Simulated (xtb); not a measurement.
xtb input (GFN2-xTB):

```bash
xtb mol.xyz --gfn 2 --ohess tight --chrg -1 --uhf 1
```
mol.xyz:
```
3

C      1.06627807     0.21344203     0.00756633
N     -0.05466522    -0.03969664    -0.02175824
H     -1.06554566    -0.14346884     0.00004076
```

Output:

```
-----------------------------------------------------------
     |                   =====================                   |
     |                           x T B                           |
     |                   =====================                   |
     |                         S. Grimme                         |
     |          Mulliken Center for Theoretical Chemistry        |
     |                    University of Bonn                     |
      -----------------------------------------------------------

   xtb is free software: you can redistribute it and/or modify it under
   the terms of the GNU Lesser General Public License as published by
   the Free Software Foundation, either version 3 of the License, or
   (at your option) any later version.

   xtb is distributed in the hope that it will be useful,
   but WITHOUT ANY WARRANTY; without even the implied warranty of
   MERCHANTABILITY or FITNESS FOR A PARTICULAR PURPOSE.  See the
   GNU Lesser General Public License for more details.

   Cite this work as:
   * C. Bannwarth, E. Caldeweyher, S. Ehlert, A. Hansen, P. Pracht,
     J. Seibert, S. Spicher, S. Grimme, WIREs Comput. Mol. Sci., 2020, 11,
     e01493. DOI: 10.1002/wcms.1493

   for GFN2-xTB:
   * C. Bannwarth, S. Ehlert and S. Grimme., J. Chem. Theory Comput., 2019,
     15, 1652-1671. DOI: 10.1021/acs.jctc.8b01176
   for GFN1-xTB:
   * S. Grimme, C. Bannwarth, P. Shushkov, J. Chem. Theory Comput., 2017,
     13, 1989-2009. DOI: 10.1021/acs.jctc.7b00118
   for GFN0-xTB:
   * P. Pracht, E. Caldeweyher, S. Ehlert, S. Grimme, ChemRxiv, 2019, preprint.
     DOI: 10.26434/chemrxiv.8326202.v1
   for GFN-FF:
   * S. Spicher and S. Grimme, Angew. Chem. Int. Ed., 2020, 59, 15665-15673.
     DOI: 10.1002/anie.202004239

   for ALPB and GBSA implicit solvation:
   * S. Ehlert, M. Stahn, S. Spicher, S. Grimme, J. Chem. Theory Comput.,
     2021, 17, 4250-4261. DOI: 10.1021/acs.jctc.1c00471

   for ddCOSMO and CPCM-X implicit solvation:
   * M. Stahn, S. Ehlert, S. Grimme, J. Phys. Chem. A,
     2023, XX, XXXX-XXXX. DOI: 10.1021/acs.jpca.3c04382

   for DFT-D4:
   * E. Caldeweyher, C. Bannwarth and S. Grimme, J. Chem. Phys., 2017,
     147, 034112. DOI: 10.1063/1.4993215
   * E. Caldeweyher, S. Ehlert, A. Hansen, H. Neugebauer, S. Spicher,
     C. Bannwarth and S. Grimme, J. Chem. Phys., 2019, 150, 154122.
     DOI: 10.1063/1.5090222
   * E. Caldeweyher, J.-M. Mewes, S. Ehlert and S. Grimme, Phys. Chem. Chem. Phys.
     2020, 22, 8499-8512. DOI: 10.1039/D0CP00502A

   for sTDA-xTB:
   * S. Grimme and C. Bannwarth, J. Chem. Phys., 2016, 145, 054103.
     DOI: 10.1063/1.4959605

   in the mass-spec context:
   * V. Asgeirsson, C. Bauer and S. Grimme, Chem. Sci., 2017, 8, 4879.
[...]
   full:        0.684       0.051      -0.004       1.744
molecular quadrupole (traceless):
                xx          xy          yy          xz          yz          zz
 q only:       -6.781      -0.933       3.272       0.248      -0.049       3.509
  q+dip:       -6.816      -0.850       3.337       0.285      -0.013       3.479
   full:       -7.780      -1.727       3.556       0.053      -0.183       4.224

           -------------------------------------------------
          |                Geometry Summary                 |
           -------------------------------------------------

      molecular mass/u    :       27.0253799
Molecule has the following symmetry elements: (sigma)
It seems to be the Cs point group
   center of mass at/Å    :        0.6977317       0.0331749      -0.0396759
  moments of inertia/u·Å² :        0.9882470E+00   0.1393917E+02   0.1492742E+02
rotational constants/cm⁻¹ :        0.1705812E+02   0.1209371E+01   0.1129307E+01

 * 1 selected distances

     #   Z          #   Z                                           value/Å
     1   6 C        2   7 N                                       1.1680875 (max)

 * 1 distinct bonds (by element types)

   Z      Z             #   av. dist./Å        max./Å        min./Å
   6 C    7 N           1     1.1680875     1.1680875     1.1680875

           -------------------------------------------------
          |               Frequency Printout                |
           -------------------------------------------------
 projected vibrational frequencies (cm⁻¹)
eigval :       -0.00    -0.00    -0.00    -0.00     0.00     0.00
eigval :      227.03   465.77  2115.94
 reduced masses (amu)
   1:  1.65   2: 12.68   3: 11.17   4: 12.01   5: 13.86   6:  9.00   7:  5.53   8:  2.26
   9: 12.92
 IR intensities (km·mol⁻¹)
   1:192.46   2: 18.00   3: 60.21   4: 10.73   5:  7.48   6: 71.34   7:151.00   8:435.74
   9:364.31
 Raman intensities (Ä⁴*amu⁻¹)
   1:  0.00   2:  0.00   3:  0.00   4:  0.00   5:  0.00   6:  0.00   7:  0.00   8:  0.00
   9:  0.00
 output can be read by thermo (or use thermo option).
 writing <g98.out> molden fake output.
 recommended (thermochemical) frequency scaling factor: 1.0
           -------------------------------------------------
          |             Thermodynamic Functions             |
           -------------------------------------------------

cs  symmetry found (for desy threshold:  0.10E+00) used in thermo

          ...................................................
          :                      SETUP                      :
          :.................................................:
          :  # frequencies                           3      :
          :  # imaginary freq.                       0      :
          :  linear?                             false      :
          :  only rotor calc.                    false      :
          :  symmetry                               cs      :
          :  rotational number                       1      :
          :  scaling factor                  1.0000000      :
          :  rotor cutoff                   50.0000000 cm⁻¹ :
          :  imag. cutoff                  -20.0000000 cm⁻¹ :
          :.................................................:

    mode    ω/cm⁻¹     T·S(HO)/kcal·mol⁻¹    T·S(FR)/kcal·mol⁻¹   T·S(vib)
   ------------------------------------------------------------------------
       1    227.03    -0.56717 ( 99.77%)    -0.60611 (  0.23%)    -0.56726
   ------------------------------------------------------------------------

   temp. (K)  partition function   enthalpy   heat capacity  entropy
                                   cal/mol     cal/K/mol   cal/K/mol   J/K/mol
 298.15  VIB   1.68                  483.581      3.132      2.653
         ROT  0.110E+04              888.752      2.981     16.890
         INT  0.184E+04             1372.333      6.112     19.543
         TR   0.136E+27             1481.254      4.968     35.802
         TOT                        2853.5870    11.0806    55.3443   231.5605

       T/K    H(0)-H(T)+PV         H(T)/Eh          T*S/Eh         G(T)/Eh
   ------------------------------------------------------------------------
    298.15    0.454748E-02    0.109463E-01    0.262959E-01   -0.153496E-01
   ------------------------------------------------------------------------

         :::::::::::::::::::::::::::::::::::::::::::::::::::::
         ::                  THERMODYNAMIC                  ::
         :::::::::::::::::::::::::::::::::::::::::::::::::::::
         :: total free energy          -5.582123157720 Eh   ::
         ::.................................................::
         :: total energy               -5.566773553804 Eh   ::
         :: zero point energy           0.006398776479 Eh   ::
Note: The following floating-point exceptions are signalling: IEEE_DENORMAL
normal termination of xtb
         :: G(RRHO) w/o ZPVE           -0.021748380395 Eh   ::
         :: G(RRHO) contrib.           -0.015349603916 Eh   ::
         :::::::::::::::::::::::::::::::::::::::::::::::::::::

optimized geometry written to: xtbopt.xyz

           -------------------------------------------------
          | TOTAL ENERGY               -5.566773553804 Eh   |
          | TOTAL ENTHALPY             -5.555827296967 Eh   |
          | TOTAL FREE ENERGY          -5.582123157720 Eh   |
          | GRADIENT NORM               0.000036569725 Eh/α |
          | HOMO-LUMO GAP               3.899584907972 eV   |
           -------------------------------------------------

------------------------------------------------------------------------
------------------------------------------------------------------------
 total:
 SCF:
 ANC optimizer:
 analytical hessian:
```

The N–H bond does not survive the optimisation: the hydrogen moves away from the CN unit and carries a partial charge of −0.50 e. The energies and frequencies above belong to this loose, bent H···NC complex at the GFN2-xTB level, not to a covalently bonded HNC anion.
